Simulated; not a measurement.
**AlH₄+ (triplet): correlated methods under varied settings at scale of all distances = 2.442**

What do other methods and options give for AlH₄+ (triplet) at this geometry, and how long do they take?

Program: an electronic-structure code, Gaussian basis. Level of theory: the settings change from run to run. These are calculated values, not measurements.

13 further runs of the same task are left out: 12 that didn't finish, 1 set aside as unsound or not needed.

**1. The geometry**

The geometry derives from a PBE0/def2-TZVP stationary point (not a proven minimum). All distances are scaled together.

5 atoms, charge 1, spin multiplicity 3.

Atoms are counted from 1 here; the program's logs count them from 0.

No contacts short enough for the rule that draws bonds.

**2. CASSCF(2,7)/def2-mTZVP**

in.yaml reads:

```yaml
crystal:
  periodic: [false, false, false]
  atoms:
    - {symbol: Al, position_ang: [0.000000, 0.000000, 0.000000]}
    - {symbol: H, position_ang: [1.516921, 3.444268, 1.528487]}
    - {symbol: H, position_ang: [-1.526136, -3.436910, 1.535859]}
    - {symbol: H, position_ang: [-1.538204, 3.427397, -1.545051]}
    - {symbol: H, position_ang: [1.547419, -3.434756, -1.519295]}
basis:
  gaussian: {orbitals: def2-mTZVP}
total_charge: 1
magnetization: {spin_polarized: false, initial_magnetization: 2}
hamiltonian: {pseudopotentials: {relativity: scalar}}
correlation: {active_space: {window: {electrons: 2, orbitals: 7}}}
```

The run is started by

```console
$ dft run in.yaml --threads 1 --pin off --events-out ev --progress --plain --max-ram 2393MiB
```

The program printed:

```text
Functional definition: HF
  name "HF"
  cite "Fock, Z. Phys. 61, 126 (1930) doi:10.1007/BF01340294"
  parent pbe
  exchange = exact_x
  correlation = 0
339 factors; integrals over basis functions are off by at most 3.3e-4 eV
mean field evaluation 1: about -6631.5449 eV, gradient 8.4e0 eV
mean field evaluation 2: about -6631.5451 eV, gradient 8.4e0 eV
mean field evaluation 4: about -6634.9717 eV, gradient 4.8e0 eV
mean field evaluation 8: about -6635.5090 eV, gradient 5.1e-1 eV
mean field evaluation 16: about -6635.5126 eV, gradient 8.7e-7 eV
mean field evaluation 32: about -6635.0638 eV, gradient 7.1e-1 eV
mean field evaluation 64: about -6635.0648 eV, gradient 9.3e-1 eV
mean field -6635.51257546 eV, -243.8505894362 hartree, gradient 9.5e-7 eV, S^2 2.000000; 7 other end points of the search recorded, 0 dependent functions left out
reference -6635.51257546 eV, -243.8505894362 hartree; 9, 7 occupied and 25, 27 virtual orbitals, 339 factors
state -6635.51257978 eV, -243.8505895950 hartree
Total energy: -6635.51257978 eV, -243.8505895950 hartree
Relativity: scalar
```

Wall time 1.8 s (1 thread of Arm Neoverse V2, shared host).

From the report: 49 determinants; active occupations 1.00, 1.00, 0.00, 0.00, 0.00, 0.00, 0.00. 

**3. CISD/cc-pVDZ**

in.yaml, as its differences from that of step 2:

```diff
@@ -9,6 +9,6 @@
 basis:
-  gaussian: {orbitals: def2-mTZVP}
+  gaussian: {orbitals: cc-pVDZ}
 total_charge: 1
 magnetization: {spin_polarized: false, initial_magnetization: 2}
-hamiltonian: {pseudopotentials: {relativity: scalar}}
-correlation: {active_space: {window: {electrons: 2, orbitals: 7}}}
+correlation: {active_space: {ras: {orbitals: [2, 2, 29], electrons: 6, max_holes: 2, max_particles: 2}, fixed_orbitals: true}}
+accuracy: high
```

The command is unchanged.

The program printed:

```text
Functional definition: HF
  name "HF"
  cite "Fock, Z. Phys. 61, 126 (1930) doi:10.1007/BF01340294"
  parent pbe
  exchange = exact_x
  correlation = 0
671 factors; integrals over basis functions are off by at most 4.4e-9 eV
mean field evaluation 1: about -6620.6714 eV, gradient 8.6e0 eV
mean field evaluation 2: about -6620.6718 eV, gradient 8.6e0 eV
mean field evaluation 4: about -6624.0949 eV, gradient 4.8e0 eV
mean field evaluation 8: about -6624.3224 eV, gradient 4.4e0 eV
mean field evaluation 16: about -6624.6224 eV, gradient 5.3e-9 eV
mean field evaluation 32: about -6624.2078 eV, gradient 1.6e-8 eV
mean field evaluation 64: about -6624.6008 eV, gradient 1.1e0 eV
mean field -6624.62243212 eV, -243.4503840500 hartree, gradient 5.1e-8 eV, S^2 2.000000; 8 other end points of the search recorded, 0 dependent functions left out
reference -6624.62243212 eV, -243.4503840500 hartree; 9, 7 occupied and 29, 31 virtual orbitals, 671 factors
state -6630.90855562 eV, -243.6813948278 hartree
Total energy: -6630.90855562 eV, -243.6813948278 hartree
```

Run time: 1.1 s. Hardware: 1 thread of Arm Neoverse V2, shared host.

From the report: 8,958 determinants.

**4. CISDT/def2-mTZVP**

in.yaml, as its differences from that of step 3:

```diff
@@ -9,6 +9,5 @@
 basis:
-  gaussian: {orbitals: cc-pVDZ}
+  gaussian: {orbitals: def2-mTZVP}
 total_charge: 1
 magnetization: {spin_polarized: false, initial_magnetization: 2}
-correlation: {active_space: {ras: {orbitals: [2, 2, 29], electrons: 6, max_holes: 2, max_particles: 2}, fixed_orbitals: true}}
-accuracy: high
+correlation: {active_space: {ras: {orbitals: [2, 2, 25], electrons: 6, max_holes: 3, max_particles: 3}, fixed_orbitals: true}}
```

Same command.

The program printed:

```text
Functional definition: HF
  name "HF"
  cite "Fock, Z. Phys. 61, 126 (1930) doi:10.1007/BF01340294"
  parent pbe
  exchange = exact_x
  correlation = 0
340 factors; integrals over basis functions are off by at most 3.4e-4 eV
mean field evaluation 1: about -6620.7707 eV, gradient 8.4e0 eV
mean field evaluation 2: about -6620.7710 eV, gradient 8.4e0 eV
mean field evaluation 4: about -6624.1964 eV, gradient 4.8e0 eV
mean field evaluation 8: about -6624.7342 eV, gradient 5.2e-1 eV
mean field evaluation 16: about -6623.0550 eV, gradient 1.2e1 eV
mean field evaluation 32: about -6624.2977 eV, gradient 1.8e-2 eV
mean field evaluation 64: about -6624.7377 eV, gradient 1.2e-1 eV
mean field -6624.73797807 eV, -243.4546302854 hartree, gradient 1.9e-6 eV, S^2 2.000000; 6 other end points of the search recorded, 0 dependent functions left out
reference -6624.73797807 eV, -243.4546302854 hartree; 9, 7 occupied and 25, 27 virtual orbitals, 340 factors
state -6631.54613581 eV, -243.7048254677 hartree
Total energy: -6631.54613581 eV, -243.7048254677 hartree
```

It took 1.6 s on 1 thread of Arm Neoverse V2, shared host.

From the report: 91,206 determinants.

**5. MRCISD+Q(relaxed)(6,5)/def2-SVP**

in.yaml, as its differences from that of step 4:

```diff
@@ -9,5 +9,5 @@
 basis:
-  gaussian: {orbitals: def2-mTZVP}
+  gaussian: {orbitals: def2-SVP}
 total_charge: 1
 magnetization: {spin_polarized: false, initial_magnetization: 2}
-correlation: {active_space: {ras: {orbitals: [2, 2, 25], electrons: 6, max_holes: 3, max_particles: 3}, fixed_orbitals: true}}
+correlation: {method: fic_mrcisd_q_relaxed, electrons: outside_noble_gas, active_space: {window: {electrons: 6, orbitals: 5}}}
```

Same command.

The program printed, cut to the lines that bear on the results:

```text
Functional definition: HF
  name "HF"
  cite "Fock, Z. Phys. 61, 126 (1930) doi:10.1007/BF01340294"
  parent pbe
[...]
366 factors; integrals over basis functions are off by at most 4.1e-4 eV
[...]
mean field -6622.34429784 eV, -243.3666641595 hartree, gradient 1.7e-6 eV, S^2 2.000000; 8 other end points of the search recorded, 0 dependent functions left out
reference -6622.34429784 eV, -243.3666641595 hartree; 9, 7 occupied and 29, 31 virtual orbitals, 366 factors
state -6628.23474671 eV, -243.5831341626 hartree
contracted CI cycle   1: correlation 0.00000000 eV, 0.0000000000 hartree, residual 4.94e0 eV
contracted CI cycle   2: correlation -0.94880929 eV, -0.0348680982 hartree, residual 1.53e0 eV
contracted CI cycle   3: correlation -1.04301379 eV, -0.0383300497 hartree, residual 2.58e-1 eV
contracted CI cycle   4: correlation -1.04571777 eV, -0.0384294191 hartree, residual 8.60e-2 eV
contracted CI cycle   5: correlation -1.04591838 eV, -0.0384367917 hartree, residual 1.80e-2 eV
contracted CI cycle   6: correlation -1.04592937 eV, -0.0384371953 hartree, residual 4.76e-3 eV
contracted CI cycle   7: correlation -1.04592995 eV, -0.0384372166 hartree, residual 1.63e-3 eV
contracted CI cycle   8: correlation -1.04593001 eV, -0.0384372190 hartree, residual 5.10e-4 eV
state -6628.23474671 eV, -243.5831341626 hartree; corrected -6629.34209886 eV, -243.6238286036 hartree
Total energy: -6629.34209886 eV, -243.6238286036 hartree
```

It took 0.82 s on 1 thread of Arm Neoverse V2, shared host.

From the report: 24 determinants; active occupations 2.00, 1.02, 1.00, 1.00, 0.98.

**6. BCCD on ROHF/def2-TZVP**

in.yaml, as its differences from that of step 5:

```diff
@@ -9,5 +9,5 @@
 basis:
-  gaussian: {orbitals: def2-SVP}
+  gaussian: {orbitals: def2-TZVP}
 total_charge: 1
 magnetization: {spin_polarized: false, initial_magnetization: 2}
-correlation: {method: fic_mrcisd_q_relaxed, electrons: outside_noble_gas, active_space: {window: {electrons: 6, orbitals: 5}}}
+correlation: {method: bccd, electrons: outside_noble_gas}
```

Same command.

The program printed, cut to the lines that bear on the results:

```text
Functional definition: HF
  name "HF"
  cite "Fock, Z. Phys. 61, 126 (1930) doi:10.1007/BF01340294"
  parent pbe
[...]
420 factors; integrals over basis functions are off by at most 7.6e-4 eV
[...]
mean field -6624.77577242 eV, -243.4560192021 hartree, gradient 4.6e-6 eV, S^2 2.000000; 6 other end points of the search recorded, 0 dependent functions left out
[...]
determinant -6624.77577242 eV, -243.4560192021 hartree, with singles and doubles -6630.30351492 eV, -243.6591599922 hartree
determinant -6624.34264137 eV, -243.4401019297 hartree, with singles and doubles -6630.29194899 eV, -243.6587349521 hartree
determinant -6624.77577242 eV, -243.4560192021 hartree, with singles and doubles -6631.64330583 eV, -243.7083964000 hartree
determinant -6624.34264137 eV, -243.4401019297 hartree, with singles and doubles -6631.64226600 eV, -243.7083581868 hartree
determinant -6623.16926442 eV, -243.3969811222 hartree, with singles and doubles -6630.37081933 eV, -243.6616333835 hartree
determinant -6623.16926442 eV, -243.3969811222 hartree, with singles and doubles -6631.65002195 eV, -243.7086432128 hartree
unrestricted determinant -6630.56994358 eV, -243.6689510647 hartree, S^2 2.9999
5 core orbitals not correlated: weight in the atoms' cores, before any rotation towards them, 1.000 or more for the frozen orbitals, at most 0.000 for the correlated occupied ones
reference -6624.77577242 eV, -243.4560192021 hartree; 4, 2 occupied and 52, 54 virtual orbitals, 420 factors
second order -5.25874476 eV of doubles, -0.00007869 eV of singles
cycle   1  -7.17708009 eV  change   -3.1e-1 eV  update   4.1e-2
[...]
cycle  16  -6.87138060 eV  change    1.0e-6 eV  update   1.5e-7
WARN: these amplitudes may be one of several solutions (largest doubles amplitude 0.94, level shift 11.97 eV)
Total energy: -6631.64715302 eV, -243.7085377815 hartree
```

It took 16 s on 1 thread of Arm Neoverse V2, shared host.

From the report: correlation -6.8714 eV; largest double amplitude 0.94. The report flags that the cluster equations may have other roots.

**7. The runs in one table**

 † marks a result that the program doubts.

| level | correlated | functions | energy (eV) | time |
| --- | --- | --- | --- | --- |
| CASSCF(2,7)/def2-mTZVP (relativity set) |  | 34 | -6635.5126 | 1.8 s |
| CISD/cc-pVDZ | valence | 38 | -6630.9086 | 1.1 s |
| CISDT/def2-mTZVP | outside noble gas | 34 | -6631.5461 | 1.6 s |
| MRCISD+Q(relaxed)(6,5)/def2-SVP | outside noble gas | 38 | -6629.3421 | 0.82 s |
| BCCD on ROHF/def2-TZVP † | outside noble gas | 61 | -6631.6472 | 16 s |

**8. Results**

| quantity | value |
| --- | --- |
| runs | 5 |
| quickest | MRCISD+Q(relaxed)(6,5)/def2-SVP, 0.82 s |
| slowest | BCCD on ROHF/def2-TZVP †, 16 s |

Total energies in different bases, with other cores or another treatment of relativity can't be set against each other. BCCD on ROHF/def2-TZVP † took 20 times as long as MRCISD+Q(relaxed)(6,5)/def2-SVP; the jobs differ in more than the method.
